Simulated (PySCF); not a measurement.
# USVWN5/cc-pVTZ run of PH (SMILES [PH])

What is the energy change on altering one bond length of PH at USVWN5/cc-pVTZ? 

The calculation is run with PySCF 2.14.0.

6 further runs of the same task are left out: 6 set aside as unsound or not needed. Runs told in other sessions of the task aren't counted.

## Step 1: The system as given

The species is PH (2 atoms), meant as a triplet with charge 0. As SMILES, `[PH]`. The shape is that of a GFN2-xTB optimisation.

Bond lengths: P1–H2 1.399 Å.

## Step 2: The energy at USVWN5/cc-pVTZ

run.py

```python
# HP
from pyscf import gto, dft

mol = gto.M(
    atom=[
    ('P', (0.000000, 0.000000, 0.000000)),
    ('H', (0.000000, 0.000000, 1.399070)),
],
    max_memory=1860,
    spin=2,
    verbose=3,
    basis='cc-pvtz',
)

myscf = dft.UKS(mol)
myscf.xc = 'svwn'
myscf.conv_tol = 1e-10
myscf.grids.level = 5
myscf.kernel()
if not myscf.converged:
    myscf = myscf.newton().run(myscf.mo_coeff, myscf.mo_occ)

e_tot = myscf.e_tot
print(f'total energy: {e_tot:.8f} hartree')
```

The run is started by

```bash
$ OMP_NUM_THREADS=1 python run.py
```

Output:

```text
WARN: HOMO -0.205229522738046 >= LUMO -0.205229522738054

converged SCF energy = -340.604709593138  <S^2> = 2.0032158  2S+1 = 3.0021431
total energy: -340.60470959 hartree
```

Wall time 2.3 s (1 thread of Arm Neoverse V1, shared host); peak memory 0.17 GiB.

## Step 3: The distorted shape, same level

job.py

```python
from pyscf import gto, dft

mol = gto.M(
    atom='P 0.000000 0.000000 -0.209830; H 0.000000 0.000000 1.399070',
    charge=0,
    basis='cc-pvtz',
    max_memory=1860,
    verbose=4,
    spin=2,
)

mf = dft.UKS(mol)
mf.xc = 'svwn'
mf.conv_tol = 1e-10
mf.grids.level = 5
mf.kernel()
if not mf.converged:
    mf = mf.newton().run(mf.mo_coeff, mf.mo_occ)

etot = mf.e_tot
print('Final energy', etot)
```

The run is started by

```bash
$ OMP_NUM_THREADS=1 python job.py
```

Output:

```text
PySCF version 2.14.0

[INPUT] num. atoms = 2
[INPUT] num. electrons = 16
[INPUT] charge = 0
[INPUT] spin (= nelec alpha-beta = 2S) = 2
[INPUT] symmetry False subgroup None
[INPUT] Mole.unit = angstrom
[INPUT] Symbol           X                Y                Z      unit          X                Y                Z       unit  Magmom
[INPUT]  1 P      0.000000000000   0.000000000000  -0.209830000000 AA    0.000000000000   0.000000000000  -0.396521232717 Bohr   0.0
[INPUT]  2 H      0.000000000000   0.000000000000   1.399070000000 AA    0.000000000000   0.000000000000   2.643859129095 Bohr   0.0

nuclear repulsion = 4.93359323997763
number of shells = 15
number of NR pGTOs = 75
number of NR cGTOs = 48
basis = cc-pvtz
ecp = {}

******** <class 'pyscf.dft.uks.UKS'> ********
method = UKS
initial guess = minao
damping factor = 0
level_shift factor = 0
DIIS = <class 'pyscf.scf.diis.CDIIS'>
diis_start_cycle = 1
diis_space = 8
diis_damp = 0
SCF conv_tol = 1e-10
SCF conv_tol_grad = None
SCF max_cycles = 50
direct_scf = True
direct_scf_tol = 1e-13
number electrons alpha = 9  beta = 7
XC library pyscf.dft.libxc version 7.0.0
    S. Lehtola, C. Steigemann, M. J.T. Oliveira, and M. A.L. Marques.,  SoftwareX 7, 1–5 (2018)
XC functionals = svwn
    P. A. M. Dirac.,  Math. Proc. Cambridge Philos. Soc. 26, 376 (1930)
    F. Bloch.,  Z. Phys. 57, 545 (1929)
    S. H. Vosko, L. Wilk, and M. Nusair.,  Can. J. Phys. 58, 1200 (1980)
radial grids:
    Treutler-Ahlrichs [JCP 102, 346 (1995); DOI:10.1063/1.469408] (M4) radial grids

becke partition: Becke, JCP 88, 2547 (1988); DOI:10.1063/1.454033
pruning grids: <function nwchem_prune>
grids dens level: 5
symmetrized grids: False
atomic radii adjust function: <function treutler_atomic_radii_adjust>
small_rho_cutoff = 0
Set gradient conv threshold to 1e-05
tot grids = 67128
init E= -340.454393450918
[... the frontier-level lines of each cycle are left out ...]


cycle= 1 E= -340.595427427036  delta_E= -0.141  |g|= 0.096  |ddm|= 0.718
cycle= 2 E= -340.597952149439  delta_E= -0.00252  |g|= 0.0361  |ddm|= 0.111
cycle= 3 E= -340.598281647645  delta_E= -0.000329  |g|= 0.00919  |ddm|= 0.0331
cycle= 4 E= -340.598345917629  delta_E= -6.43e-05  |g|= 0.00473  |ddm|= 0.0153
cycle= 5 E= -340.598366088933  delta_E= -2.02e-05  |g|= 0.00128  |ddm|= 0.00667
cycle= 6 E= -340.598367372675  delta_E= -1.28e-06  |g|= 0.000161  |ddm|= 0.00171
cycle= 7 E= -340.598367405196  delta_E= -3.25e-08  |g|= 2.93e-05  |ddm|= 0.000266
cycle= 8 E= -340.598367406343  delta_E= -1.15e-09  |g|= 4.26e-06  |ddm|= 5.13e-05
cycle= 9 E= -340.598367406377  delta_E= -3.42e-11  |g|= 5.02e-07  |ddm|= 1.17e-05
Extra cycle  E= -340.598367406377  delta_E=    0  |g|= 2.66e-07  |ddm|= 1.2e-06
converged SCF energy = -340.598367406377  <S^2> = 2.0043532  2S+1 = 3.0029008
Final energy -340.5983674063767
```

Wall time 2.4 s (1 thread of Arm Neoverse V1, shared host); peak memory 0.17 GiB.

## Step 4: Results

At USVWN5/cc-pVTZ:

| quantity | value |
| --- | --- |
| first shape: total energy | -340.60471 Eh |
| first shape: dipole moment | 0.56 D |
| first shape: HOMO energy (highest over α and β) | -6.11 eV |
| first shape: LUMO energy (lowest over α and β) | -4.35 eV |
| first shape: ⟨S²⟩ | 2.003 |
| distorted shape: total energy | -340.59837 Eh |
| distorted shape: dipole moment | 0.30 D |
| distorted shape: HOMO energy (highest over α and β) | -6.13 eV |
| distorted shape: LUMO energy (lowest over α and β) | -4.36 eV |
| distorted shape: ⟨S²⟩ | 2.004 |
| energy change with the P1–H2 bond stretched from 1.399 to 1.609 Å | 0.173 eV |

In words: With the P1–H2 bond stretched from 1.399 to 1.609 Å the energy rises by 0.17 eV (16.7 kJ/mol). The first shape isn't relaxed at this level, so the change isn't measured from a minimum.
